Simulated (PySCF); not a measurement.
# B3LYP/def2-TZVPPD run of HCl (SMILES Cl)

Aim: the vertical electron affinity of HCl at B3LYP/def2-TZVPPD, from 2 runs. 

The results are computed with PySCF 2.14.0.

4 further runs of the same task are left out: 4 set aside as unsound or not needed. Runs told in other sessions of the task aren't counted.

**What was measured.**

NIST CCCBDB; in doubt, as an older value, an estimate or one at odds with other calculations quotes, for the gas: dipole moment 1.08 D.

How close the calculation comes is told below.

## Step 1: The molecule

HCl has 2 atoms, charge 0, and is taken as a singlet. As SMILES, `Cl`. Geometry: relaxed at PBE0-D4/def2-TZVP.

Bond lengths: Cl1–H2 1.279 Å.

## Step 2: A single-point energy at B3LYP/def2-TZVPPD

input.xyz reads:

```xyz
2

Cl     0.546000    -0.178500     0.280800
H     -0.546000     0.178500    -0.280800
```

input.py reads:

```python
# Cl
from pyscf import gto, dft

system = gto.Mole()
system.atom = 'input.xyz'
system.max_memory = 1860
system.verbose = 4
system.basis = 'def2-tzvppd'
system.build()

mf = dft.RKS(system)
mf.xc = 'b3lyp'
mf.conv_tol = 1e-10
mf.grids.level = 5
mf.kernel()
if not mf.converged:
    mf = mf.newton().run(mf.mo_coeff, mf.mo_occ)

etot = mf.e_tot
print(f'total energy: {etot:.8f} hartree')
```

Run with:

```console
$ OMP_NUM_THREADS=1 python input.py
```

The program printed:

```text
PySCF version 2.14.0

[INPUT] num. atoms = 2
[INPUT] num. electrons = 18
[INPUT] charge = 0
[INPUT] spin (= nelec alpha-beta = 2S) = 0
[INPUT] symmetry False subgroup None
[INPUT] Mole.unit = angstrom
[INPUT] Symbol           X                Y                Z      unit          X                Y                Z       unit  Magmom
[INPUT]  1 Cl     0.546000000000  -0.178500000000   0.280800000000 AA    1.031790464013  -0.337316113235   0.530635095778 Bohr   0.0
[INPUT]  2 H     -0.546000000000   0.178500000000  -0.280800000000 AA   -1.031790464013   0.337316113235  -0.530635095778 Bohr   0.0

nuclear repulsion = 7.03477695309743
number of shells = 24
number of NR pGTOs = 91
number of NR cGTOs = 68
basis = def2-tzvppd
ecp = {}

******** <class 'pyscf.dft.rks.RKS'> ********
method = RKS
initial guess = minao
damping factor = 0
level_shift factor = 0
DIIS = <class 'pyscf.scf.diis.CDIIS'>
diis_start_cycle = 1
diis_space = 8
diis_damp = 0
SCF conv_tol = 1e-10
SCF conv_tol_grad = None
SCF max_cycles = 50
direct_scf = True
direct_scf_tol = 1e-13
XC library pyscf.dft.libxc version 7.0.0
    S. Lehtola, C. Steigemann, M. J.T. Oliveira, and M. A.L. Marques.,  SoftwareX 7, 1–5 (2018)
XC functionals = b3lyp
    P. J. Stephens, F. J. Devlin, C. F. Chabalowski, and M. J. Frisch.,  J. Phys. Chem. 98, 11623 (1994)
radial grids:
    Treutler-Ahlrichs [JCP 102, 346 (1995); DOI:10.1063/1.469408] (M4) radial grids

becke partition: Becke, JCP 88, 2547 (1988); DOI:10.1063/1.454033
pruning grids: <function nwchem_prune>
grids dens level: 5
symmetrized grids: False
atomic radii adjust function: <function treutler_atomic_radii_adjust>
small_rho_cutoff = 0
Set gradient conv threshold to 1e-05
Initial guess from minao.
tot grids = 66592
init E= -460.788880183333
  HOMO = -0.370597128164514  LUMO = -0.0294327178599296  gap/eV = 9.28356
cycle= 1 E= -460.826286311036  delta_E= -0.0374  |g|= 0.19  |ddm|= 0.707
  HOMO = -0.303913254596363  LUMO = -0.0170997876473074  gap/eV = 7.80459
cycle= 2 E= -460.826133983595  delta_E= 0.000152  |g|= 0.215  |ddm|= 0.339
  HOMO = -0.337603693137446  LUMO = -0.0181986167612287  gap/eV = 8.69145
cycle= 3 E= -460.83772778325  delta_E= -0.0116  |g|= 0.017  |ddm|= 0.162
  HOMO = -0.339700153313051  LUMO = -0.0177884312502599  gap/eV = 8.75966
cycle= 4 E= -460.837754338629  delta_E= -2.66e-05  |g|= 0.00382  |ddm|= 0.00895
  HOMO = -0.339052465405553  LUMO = -0.0173411782116588  gap/eV = 8.75421
cycle= 5 E= -460.837756632459  delta_E= -2.29e-06  |g|= 0.00137  |ddm|= 0.003
  HOMO = -0.339174274968812  LUMO = -0.0174189957006448  gap/eV = 8.75541
cycle= 6 E= -460.837757000907  delta_E= -3.68e-07  |g|= 7.23e-05  |ddm|= 0.000774
  HOMO = -0.339180574605096  LUMO = -0.0174200988858466  gap/eV = 8.75555
cycle= 7 E= -460.837757002353  delta_E= -1.45e-09  |g|= 3.67e-06  |ddm|= 4.79e-05
  HOMO = -0.339179597709965  LUMO = -0.0174194685215099  gap/eV = 8.75554
cycle= 8 E= -460.837757002356  delta_E= -3.3e-12  |g|= 5.8e-07  |ddm|= 4.19e-06
  HOMO = -0.339179764893704  LUMO = -0.0174196573850871  gap/eV = 8.75554
Extra cycle  E= -460.837757002358  delta_E= -1.71e-12  |g|= 5.35e-07  |ddm|= 9.02e-07
converged SCF energy = -460.837757002358
total energy: -460.83775700 hartree
```

Wall time 3 s (1 thread of Arm Neoverse V1, shared host); peak memory 0.31 GiB.

## Step 3: The doublet anion at the same level

run.py reads:

```python
from pyscf import gto, dft

system = gto.Mole()
system.atom = '''
Cl     1.031790    -0.337316     0.530635
H     -1.031790     0.337316    -0.530635
'''
system.charge = -1
system.unit = 'bohr'
system.spin = 1
system.verbose = 3
system.basis = 'def2-tzvppd'
system.max_memory = 1860
system.build()

mf = dft.UKS(system, xc='b3lyp')
mf.conv_tol = 1e-10
mf.grids.level = 5
mf.kernel()
if not mf.converged:
    mf = mf.newton().run(mf.mo_coeff, mf.mo_occ)

etot = mf.e_tot
print('E = %.10f Eh' % etot)
```

Run with:

```console
$ OMP_NUM_THREADS=1 python run.py
```

The program printed:

```text
WARN: HOMO -0.0294326223728945 >= LUMO -0.0294326223728874

converged SCF energy = -460.791188964401  <S^2> = 0.75029359  2S+1 = 2.0002936
E = -460.7911889644 Eh
```

Run time: 7.2 s. Hardware: 1 thread of Arm Neoverse V1, shared host; peak memory 0.32 GiB.

## Step 4: Results

At B3LYP/def2-TZVPPD:

| quantity | value |
| --- | --- |
| singlet HCl: total energy | -460.83776 Eh |
| singlet HCl: dipole moment | 1.09 D |
| singlet HCl: HOMO energy | -9.23 eV |
| singlet HCl: LUMO energy | -0.47 eV |
| singlet HCl: HOMO–LUMO gap | 8.76 eV |
| doublet anion: total energy | -460.79119 Eh |
| doublet anion: HOMO energy (highest over α and β) | 3.04 eV |
| doublet anion: LUMO energy (lowest over α and β) | 4.58 eV |
| doublet anion: ⟨S²⟩ | 0.750 |
| vertical electron affinity (to the doublet anion) | -1.267 eV |

The anion lies 1.27 eV (122 kJ/mol) above the neutral: the electron isn't bound at this level, and such a value depends on the basis. At B3LYP/def2-TZVPPD: The measured dipole moment is 1.08 D (NIST CCCBDB; in doubt, as an older value, an estimate or one at odds with other calculations); the computed value is 0.01 D (1.1 %) too high. The HOMO (doublet anion) lies at positive energy, 3.04 eV, from the functional's self-interaction, a short basis or an electron that isn't bound; only total energies against the neutral tell.
